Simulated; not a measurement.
**AlNH (quartet): the correlation ladder at distance Al1–N2 = 4.280 Å, 6-31G**

How much of the correlation energy of AlNH (quartet) does each wave-function method recover here?

Computed with an electronic-structure code, Gaussian basis. Level: 6-31G, core rule «outside noble gas», up to 6 orbitals frozen.

The runs, in order: UHF; CCSD(T) on ROHF; CCSD(T) on UHF; BCCD(T) on ROHF; CISD; CCSDT(Q) on ROHF; CCSDT(Q) on UHF; CCSDTQ on ROHF; CCSDTQ on UHF; CASSCF and MRCISD+Q, 5 electrons in 5 orbitals; CASSCF and NEVPT2, 5 electrons in 5 orbitals; CASSCF and MRCISD+Q, 9 electrons in 9 orbitals; CASSCF and NEVPT2, 9 electrons in 9 orbitals; Full CI.

2 further runs of the same task are left out: 2 for a known fault of the program.

### Step 1. The geometry

The geometry derives from a PBE0/def2-TZVP stationary point (not a proven minimum). One bond is set to the value named and the two fragments are kept rigid.

3 atoms, charge 0, spin multiplicity 4.

Atoms are counted from 1 here; the program's logs count them from 0.

Bond lengths: N2–H3 1.029 Å.

In the tables R marks a restricted open-shell determinant and U an unrestricted one; 'pair' is the active space of 5 electrons in 5 orbitals; 'valence' is the active space of 9 electrons in 9 orbitals; energies count from the table's Hartree-Fock row.

### Step 2. UHF

in.yaml

```yaml
crystal:
  periodic: [false, false, false]
  atoms:
    - {symbol: Al, position_ang: [0.000000, 0.087335, 2.977972]}
    - {symbol: N, position_ang: [0.000000, 0.429832, -1.288302]}
    - {symbol: H, position_ang: [0.000000, -0.517166, -1.689669]}
basis:
  gaussian: {orbitals: 6-31G}
magnetization: {spin_polarized: true, initial_magnetization: 3}
hamiltonian: {xc: hf}
output: {orbitals: {seedname: orbitals}}
```

Run with:

```bash
$ dft run in.yaml --threads 1 --pin off --events-out ev --progress --plain --max-ram 2560MiB --backend cpu
```

Output:

```text
Functional definition: HF
  name "HF"
  cite "Fock, Z. Phys. 61, 126 (1930) doi:10.1007/BF01340294"
  parent pbe
  exchange = exact_x
  correlation = 0
302 factors; integrals over basis functions are off by at most 3.6e-4 eV
mean field evaluation 1: about -8075.8960 eV, gradient 6.9e0 eV
mean field evaluation 2: about -8075.9093 eV, gradient 7.0e0 eV
mean field evaluation 4: about -8076.2843 eV, gradient 5.0e-1 eV
mean field evaluation 8: about -8076.2964 eV, gradient 8.6e-2 eV
mean field evaluation 16: about -8076.2966 eV, gradient 1.5e-5 eV
mean field evaluation 32: about -8076.2903 eV, gradient 1.3e-2 eV
mean field evaluation 64: about -8076.2483 eV, gradient 1.1e-1 eV
mean field evaluation 96: about -8076.2935 eV, gradient 3.2e-1 eV
mean field evaluation 128: about -8072.0878 eV, gradient 5.0e0 eV
mean field evaluation 160: about -8076.2010 eV, gradient 5.7e-2 eV
mean field evaluation 192: about -8065.7413 eV, gradient 1.7e1 eV
mean field -8076.29662141 eV, -296.7984265264 hartree, gradient 1.0e-5 eV, S^2 3.762958; 4 other end points of the search recorded, 0 dependent functions left out
reference -8076.29662141 eV, -296.7984265264 hartree; 12, 9 occupied and 12, 15 virtual orbitals, 302 factors
Total energy: -8076.29662141 eV, -296.7984265264 hartree
```

Wall time 0.4 s (1 thread of AMD EPYC 7R13, shared host).

From the report: ⟨S²⟩ of the determinant 3.763 (pure quartet: 3.75).

### Step 3. CCSD(T) on ROHF

Changes to in.yaml since step 2:

```diff
@@ -8,4 +8,3 @@
   gaussian: {orbitals: 6-31G}
-magnetization: {spin_polarized: true, initial_magnetization: 3}
-hamiltonian: {xc: hf}
-output: {orbitals: {seedname: orbitals}}
+magnetization: {spin_polarized: false, initial_magnetization: 3}
+correlation: {method: ccsd_t, electrons: outside_noble_gas}
```

Same command.

Output, shortened:

```text
Functional definition: HF
  name "HF"
  cite "Fock, Z. Phys. 61, 126 (1930) doi:10.1007/BF01340294"
  parent pbe
[...]
302 factors; integrals over basis functions are off by at most 3.6e-4 eV
[...]
mean field -8076.17144770 eV, -296.7938264772 hartree, gradient 2.5e-6 eV, S^2 3.750000; 12 other end points of the search recorded, 0 dependent functions left out
[...]
determinant -8076.17144770 eV, -296.7938264772 hartree, with singles and doubles -8078.95711196 eV, -296.8961977509 hartree
determinant -8076.15892466 eV, -296.7933662639 hartree, with singles and doubles -8078.94501990 eV, -296.8957533759 hartree
determinant -8076.07143889 eV, -296.7901512214 hartree, with singles and doubles -8078.85509246 eV, -296.8924486033 hartree
determinant -8076.17144770 eV, -296.7938264772 hartree, with singles and doubles -8078.95735948 eV, -296.8962068469 hartree
determinant -8076.15892466 eV, -296.7933662639 hartree, with singles and doubles -8078.94526207 eV, -296.8957622753 hartree
determinant -8076.07143889 eV, -296.7901512214 hartree, with singles and doubles -8078.85530397 eV, -296.8924563761 hartree
[...]
6 core orbitals not correlated: weight in the atoms' cores, before any rotation towards them, 1.000 or more for the frozen orbitals, at most 0.000 for the correlated occupied ones
reference -8076.17144770 eV, -296.7938264772 hartree; 6, 3 occupied and 12, 15 virtual orbitals, 302 factors
second order -2.01157937 eV of doubles, -0.06605110 eV of singles
cycle   1  -2.78591467 eV  change   -2.9e-6 eV  update   3.7e-6
perturbative correction -0.01529589 eV, -0.0005621135 hartree
Total energy: -8078.97265825 eV, -296.8967690665 hartree
```

Wall time 1.2 s (1 thread of AMD EPYC 7R13, shared host).

From the report: correlation -2.8012 eV; T1 0.016; largest double amplitude 0.11.

### Step 4. CCSD(T) on UHF

Changes to in.yaml since step 3:

```diff
@@ -8,3 +8,3 @@
   gaussian: {orbitals: 6-31G}
-magnetization: {spin_polarized: false, initial_magnetization: 3}
+magnetization: {spin_polarized: true, initial_magnetization: 3}
 correlation: {method: ccsd_t, electrons: outside_noble_gas}
```

Launched as before.

Output, shortened:

```text
Functional definition: HF
  name "HF"
  cite "Fock, Z. Phys. 61, 126 (1930) doi:10.1007/BF01340294"
  parent pbe
[...]
302 factors; integrals over basis functions are off by at most 3.6e-4 eV
[...]
mean field -8076.29662141 eV, -296.7984265265 hartree, gradient 3.3e-7 eV, S^2 3.762958; 22 other end points of the search recorded, 0 dependent functions left out
determinant -8076.29662141 eV, -296.7984265265 hartree, with singles and doubles -8078.95816965 eV, -296.8962366199 hartree
determinant -8076.28386821 eV, -296.7979578547 hartree, with singles and doubles -8078.94609331 eV, -296.8957928227 hartree
determinant -8076.19621613 eV, -296.7947367004 hartree, with singles and doubles -8078.85620790 eV, -296.8924895948 hartree
determinant -8072.91671333 eV, -296.6742171953 hartree, with singles and doubles -8075.52300139 eV, -296.7699965149 hartree
[...]
determinant -8072.81882468 eV, -296.6706198537 hartree, with singles and doubles -8075.47397908 eV, -296.7681949783 hartree
determinant -8076.29662141 eV, -296.7984265265 hartree, with singles and doubles -8078.95832150 eV, -296.8962422006 hartree
determinant -8076.28386821 eV, -296.7979578547 hartree, with singles and doubles -8078.94622482 eV, -296.8957976558 hartree
determinant -8076.19621613 eV, -296.7947367004 hartree, with singles and doubles -8078.85627992 eV, -296.8924922417 hartree
6 core orbitals not correlated: weight in the atoms' cores, before any rotation towards them, 1.000 or more for the frozen orbitals, at most 0.000 for the correlated occupied ones
reference -8076.29662141 eV, -296.7984265265 hartree; 6, 3 occupied and 12, 15 virtual orbitals, 302 factors
second order -1.98356557 eV of doubles, -0.00000000 eV of singles
cycle   1  -2.66170203 eV  change   -1.9e-6 eV  update   3.7e-6
perturbative correction -0.01531454 eV, -0.0005627988 hartree
Total energy: -8078.97363798 eV, -296.8968050708 hartree
```

Run time: 1.7 s. Hardware: 1 thread of AMD EPYC 7R13, shared host.

From the report: ⟨S²⟩ of the determinant 3.763 (pure quartet: 3.75); correlation -2.6770 eV; T1 0.009; largest double amplitude 0.11.

### Step 5. BCCD(T) on ROHF

Changes to in.yaml since step 4:

```diff
@@ -8,3 +8,3 @@
   gaussian: {orbitals: 6-31G}
-magnetization: {spin_polarized: true, initial_magnetization: 3}
-correlation: {method: ccsd_t, electrons: outside_noble_gas}
+magnetization: {spin_polarized: false, initial_magnetization: 3}
+correlation: {method: bccd_t, electrons: outside_noble_gas}
```

The command is unchanged.

Output, shortened:

```text
Functional definition: HF
  name "HF"
  cite "Fock, Z. Phys. 61, 126 (1930) doi:10.1007/BF01340294"
  parent pbe
[...]
302 factors; integrals over basis functions are off by at most 3.6e-4 eV
[...]
mean field -8076.17144770 eV, -296.7938264772 hartree, gradient 2.5e-6 eV, S^2 3.750000; 12 other end points of the search recorded, 0 dependent functions left out
[...]
determinant -8076.17144770 eV, -296.7938264772 hartree, with singles and doubles -8078.95711196 eV, -296.8961977509 hartree
determinant -8076.15892466 eV, -296.7933662639 hartree, with singles and doubles -8078.94501990 eV, -296.8957533759 hartree
determinant -8076.07143889 eV, -296.7901512214 hartree, with singles and doubles -8078.85509246 eV, -296.8924486033 hartree
determinant -8076.17144770 eV, -296.7938264772 hartree, with singles and doubles -8078.95735948 eV, -296.8962068469 hartree
determinant -8076.15892466 eV, -296.7933662639 hartree, with singles and doubles -8078.94526207 eV, -296.8957622753 hartree
determinant -8076.07143889 eV, -296.7901512214 hartree, with singles and doubles -8078.85530397 eV, -296.8924563761 hartree
[...]
6 core orbitals not correlated: weight in the atoms' cores, before any rotation towards them, 1.000 or more for the frozen orbitals, at most 0.000 for the correlated occupied ones
reference -8076.17144770 eV, -296.7938264772 hartree; 6, 3 occupied and 12, 15 virtual orbitals, 302 factors
second order -2.01157937 eV of doubles, -0.06605110 eV of singles
cycle   1  -2.78625577 eV  change   -3.4e-4 eV  update   2.8e-3
[...]
cycle   7  -2.78486188 eV  change    2.3e-6 eV  update   9.0e-6
perturbative correction -0.01616600 eV, -0.0005940895 hartree
Total energy: -8078.97247557 eV, -296.8967623530 hartree
```

Wall time 1.2 s (1 thread of AMD EPYC 7R13, shared host).

From the report: correlation -2.8010 eV; largest double amplitude 0.11.

### Step 6. CISD

Changes to in.yaml since step 5:

```diff
@@ -9,2 +9,2 @@
 magnetization: {spin_polarized: false, initial_magnetization: 3}
-correlation: {method: bccd_t, electrons: outside_noble_gas}
+correlation: {active_space: {ras: {orbitals: [3, 3, 12], electrons: 9, max_holes: 2, max_particles: 2}, fixed_orbitals: true}}
```

Launched as before.

Output:

```text
Functional definition: HF
  name "HF"
  cite "Fock, Z. Phys. 61, 126 (1930) doi:10.1007/BF01340294"
  parent pbe
  exchange = exact_x
  correlation = 0
302 factors; integrals over basis functions are off by at most 3.6e-4 eV
mean field evaluation 1: about -8075.6664 eV, gradient 8.9e0 eV
mean field evaluation 2: about -8075.6723 eV, gradient 9.0e0 eV
mean field evaluation 4: about -8076.1215 eV, gradient 1.6e0 eV
mean field evaluation 8: about -8076.1625 eV, gradient 1.8e-1 eV
mean field evaluation 16: about -8076.1714 eV, gradient 2.5e-6 eV
mean field evaluation 32: about -8076.0839 eV, gradient 3.1e-1 eV
mean field evaluation 64: about -8076.1715 eV, gradient 4.5e-1 eV
mean field evaluation 96: about -8076.1720 eV, gradient 3.8e-1 eV
mean field evaluation 128: about -8076.1714 eV, gradient 6.0e-2 eV
mean field -8076.17144770 eV, -296.7938264772 hartree, gradient 2.5e-6 eV, S^2 3.750000; 10 other end points of the search recorded, 0 dependent functions left out
reference -8076.17144770 eV, -296.7938264772 hartree; 12, 9 occupied and 12, 15 virtual orbitals, 302 factors
state -8078.81648131 eV, -296.8910296695 hartree
Total energy: -8078.81648131 eV, -296.8910296695 hartree
```

Run time: 0.7 s. Hardware: 1 thread of AMD EPYC 7R13, shared host.

From the report: 9,322 determinants.

### Step 7. CCSDT(Q) on ROHF

Changes to in.yaml since step 6:

```diff
@@ -9,2 +9,2 @@
 magnetization: {spin_polarized: false, initial_magnetization: 3}
-correlation: {active_space: {ras: {orbitals: [3, 3, 12], electrons: 9, max_holes: 2, max_particles: 2}, fixed_orbitals: true}}
+correlation: {method: ccsdt_q, electrons: outside_noble_gas}
```

Same command.

Output, shortened:

```text
Functional definition: HF
  name "HF"
  cite "Fock, Z. Phys. 61, 126 (1930) doi:10.1007/BF01340294"
  parent pbe
[...]
488 factors; integrals over basis functions are off by at most 1.2e-7 eV
[...]
mean field -8076.17146316 eV, -296.7938270453 hartree, gradient 2.7e-6 eV, S^2 3.750000; 12 other end points of the search recorded, 0 dependent functions left out
[...]
determinant -8076.17146316 eV, -296.7938270453 hartree, with singles and doubles -8078.95712916 eV, -296.8961983828 hartree
determinant -8076.15893573 eV, -296.7933666708 hartree, with singles and doubles -8078.94503303 eV, -296.8957538583 hartree
determinant -8076.07149730 eV, -296.7901533678 hartree, with singles and doubles -8078.85515382 eV, -296.8924508581 hartree
determinant -8076.17146316 eV, -296.7938270453 hartree, with singles and doubles -8078.95737727 eV, -296.8962075006 hartree
determinant -8076.15893573 eV, -296.7933666708 hartree, with singles and doubles -8078.94527518 eV, -296.8957627569 hartree
determinant -8076.07149730 eV, -296.7901533678 hartree, with singles and doubles -8078.85536512 eV, -296.8924586235 hartree
[...]
6 core orbitals not correlated: weight in the atoms' cores, before any rotation towards them, 1.000 or more for the frozen orbitals, at most 0.000 for the correlated occupied ones
reference -8076.17146316 eV, -296.7938270453 hartree; 6, 3 occupied and 12, 15 virtual orbitals, 488 factors
second order -2.01161133 eV of doubles, -0.06604980 eV of singles
cycle   1  -2.53350378 eV  change   -4.5e-1 eV  update   6.6e-2
[...]
cycle  41  -2.80577487 eV  change   -1.2e-7 eV  update   1.1e-6
perturbative correction -0.00233625 eV, -0.0000858556 hartree
Total energy: -8078.97957428 eV, -296.8970232257 hartree
```

Run time: 3.5 s. Hardware: 1 thread of AMD EPYC 7R13, shared host.

From the report: correlation -2.8081 eV; T1 0.015; largest double amplitude 0.11.

### Step 8. CCSDT(Q) on UHF

Changes to in.yaml since step 7:

```diff
@@ -8,3 +8,3 @@
   gaussian: {orbitals: 6-31G}
-magnetization: {spin_polarized: false, initial_magnetization: 3}
+magnetization: {spin_polarized: true, initial_magnetization: 3}
 correlation: {method: ccsdt_q, electrons: outside_noble_gas}
```

Launched as before.

Output, shortened:

```text
Functional definition: HF
  name "HF"
  cite "Fock, Z. Phys. 61, 126 (1930) doi:10.1007/BF01340294"
  parent pbe
[...]
488 factors; integrals over basis functions are off by at most 1.2e-7 eV
[...]
mean field -8076.29663363 eV, -296.7984269756 hartree, gradient 3.6e-7 eV, S^2 3.762958; 22 other end points of the search recorded, 0 dependent functions left out
determinant -8076.29663363 eV, -296.7984269756 hartree, with singles and doubles -8078.95818695 eV, -296.8962372558 hartree
determinant -8076.28387599 eV, -296.7979581406 hartree, with singles and doubles -8078.94610623 eV, -296.8957932977 hartree
determinant -8076.19626909 eV, -296.7947386465 hartree, with singles and doubles -8078.85626905 eV, -296.8924918422 hartree
determinant -8072.91675708 eV, -296.6742188033 hartree, with singles and doubles -8075.52304577 eV, -296.7699981460 hartree
[...]
determinant -8076.29663363 eV, -296.7984269756 hartree, with singles and doubles -8078.95833911 eV, -296.8962428478 hartree
determinant -8076.28387599 eV, -296.7979581406 hartree, with singles and doubles -8078.94623830 eV, -296.8957981511 hartree
determinant -8076.19626909 eV, -296.7947386465 hartree, with singles and doubles -8078.85634116 eV, -296.8924944923 hartree
6 core orbitals not correlated: weight in the atoms' cores, before any rotation towards them, 1.000 or more for the frozen orbitals, at most 0.000 for the correlated occupied ones
reference -8076.29663363 eV, -296.7984269756 hartree; 6, 3 occupied and 12, 15 virtual orbitals, 488 factors
second order -1.98359712 eV of doubles, -0.00000000 eV of singles
cycle   1  -2.41250259 eV  change   -4.3e-1 eV  update   6.5e-2
[...]
cycle  41  -2.68162349 eV  change   -1.3e-7 eV  update   9.0e-7
perturbative correction -0.00232592 eV, -0.0000854760 hartree
Total energy: -8078.98058304 eV, -296.8970602971 hartree
```

Run time: 4.1 s. Hardware: 1 thread of AMD EPYC 7R13, shared host.

From the report: ⟨S²⟩ of the determinant 3.763 (pure quartet: 3.75); correlation -2.6839 eV; T1 0.009; largest double amplitude 0.11.

### Step 9. CCSDTQ on ROHF

Changes to in.yaml since step 8:

```diff
@@ -8,3 +8,3 @@
   gaussian: {orbitals: 6-31G}
-magnetization: {spin_polarized: true, initial_magnetization: 3}
-correlation: {method: ccsdt_q, electrons: outside_noble_gas}
+magnetization: {spin_polarized: false, initial_magnetization: 3}
+correlation: {method: ccsdtq, electrons: outside_noble_gas}
```

Run with:

```bash
$ dft run in.yaml --threads 2 --pin off --events-out ev --progress --plain --max-ram 15360MiB --backend cuda --devices 0, --max-vram 18GiB
```

Output, shortened:

```text
Functional definition: HF
  name "HF"
  cite "Fock, Z. Phys. 61, 126 (1930) doi:10.1007/BF01340294"
  parent pbe
[...]
488 factors; integrals over basis functions are off by at most 1.2e-7 eV
[...]
mean field -8076.17146316 eV, -296.7938270453 hartree, gradient 2.7e-6 eV, S^2 3.750000; 12 other end points of the search recorded, 0 dependent functions left out
[...]
determinant -8076.17146316 eV, -296.7938270453 hartree, with singles and doubles -8078.95712936 eV, -296.8961983900 hartree
determinant -8076.15893573 eV, -296.7933666708 hartree, with singles and doubles -8078.94503288 eV, -296.8957538526 hartree
determinant -8076.07149730 eV, -296.7901533678 hartree, with singles and doubles -8078.85515378 eV, -296.8924508567 hartree
determinant -8076.17146316 eV, -296.7938270453 hartree, with singles and doubles -8078.95737709 eV, -296.8962074939 hartree
determinant -8076.15893573 eV, -296.7933666708 hartree, with singles and doubles -8078.94527502 eV, -296.8957627511 hartree
determinant -8076.07149730 eV, -296.7901533678 hartree, with singles and doubles -8078.85536494 eV, -296.8924586167 hartree
[...]
6 core orbitals not correlated: weight in the atoms' cores, before any rotation towards them, 1.000 or more for the frozen orbitals, at most 0.000 for the correlated occupied ones
reference -8076.17146316 eV, -296.7938270453 hartree; 6, 3 occupied and 12, 15 virtual orbitals, 488 factors
second order -2.01161133 eV of doubles, -0.06604980 eV of singles
cycle   1  -2.53350448 eV  change   -4.5e-1 eV  update   6.6e-2
[...]
cycle  39  -2.80855313 eV  change    1.4e-8 eV  update   8.1e-7
Total energy: -8078.98001629 eV, -296.8970394693 hartree
```

It took 35 s on 1 × H100 (card shared with other runs) with 2 threads of AMD EPYC 7R13, shared host; peak host memory 0.84 GiB.

From the report: correlation -2.8086 eV; T1 0.015; largest double amplitude 0.11.

### Step 10. CCSDTQ on UHF

Changes to in.yaml since step 9:

```diff
@@ -8,3 +8,3 @@
   gaussian: {orbitals: 6-31G}
-magnetization: {spin_polarized: false, initial_magnetization: 3}
+magnetization: {spin_polarized: true, initial_magnetization: 3}
 correlation: {method: ccsdtq, electrons: outside_noble_gas}
```

Same command.

Output, shortened:

```text
Functional definition: HF
  name "HF"
  cite "Fock, Z. Phys. 61, 126 (1930) doi:10.1007/BF01340294"
  parent pbe
[...]
488 factors; integrals over basis functions are off by at most 1.2e-7 eV
[...]
mean field -8076.29663363 eV, -296.7984269756 hartree, gradient 3.6e-7 eV, S^2 3.762958; 22 other end points of the search recorded, 0 dependent functions left out
determinant -8076.29663363 eV, -296.7984269756 hartree, with singles and doubles -8078.95818697 eV, -296.8962372564 hartree
determinant -8076.28387599 eV, -296.7979581406 hartree, with singles and doubles -8078.94610607 eV, -296.8957932919 hartree
determinant -8076.19626909 eV, -296.7947386465 hartree, with singles and doubles -8078.85626884 eV, -296.8924918343 hartree
determinant -8072.91675708 eV, -296.6742188033 hartree, with singles and doubles -8075.52304236 eV, -296.7699980206 hartree
[...]
determinant -8072.81891874 eV, -296.6706233104 hartree, with singles and doubles -8075.47405225 eV, -296.7681976674 hartree
determinant -8076.29663363 eV, -296.7984269756 hartree, with singles and doubles -8078.95833902 eV, -296.8962428442 hartree
determinant -8076.28387599 eV, -296.7979581406 hartree, with singles and doubles -8078.94623811 eV, -296.8957981443 hartree
determinant -8076.19626909 eV, -296.7947386465 hartree, with singles and doubles -8078.85634099 eV, -296.8924944857 hartree
6 core orbitals not correlated: weight in the atoms' cores, before any rotation towards them, 1.000 or more for the frozen orbitals, at most 0.000 for the correlated occupied ones
reference -8076.29663363 eV, -296.7984269756 hartree; 6, 3 occupied and 12, 15 virtual orbitals, 488 factors
second order -1.98359712 eV of doubles, -0.00000000 eV of singles
cycle   1  -2.41250327 eV  change   -4.3e-1 eV  update   6.5e-2
[...]
cycle  45  -2.68438578 eV  change   5.2e-11 eV  update   1.0e-6
Total energy: -8078.98101942 eV, -296.8970763335 hartree
```

Wall time 43 s (1 × H100 (card shared with other runs) with 2 threads of AMD EPYC 7R13, shared host); peak host memory 0.84 GiB.

From the report: ⟨S²⟩ of the determinant 3.763 (pure quartet: 3.75); correlation -2.6844 eV; T1 0.009; largest double amplitude 0.11.

(Continued in part 2 of 2.)
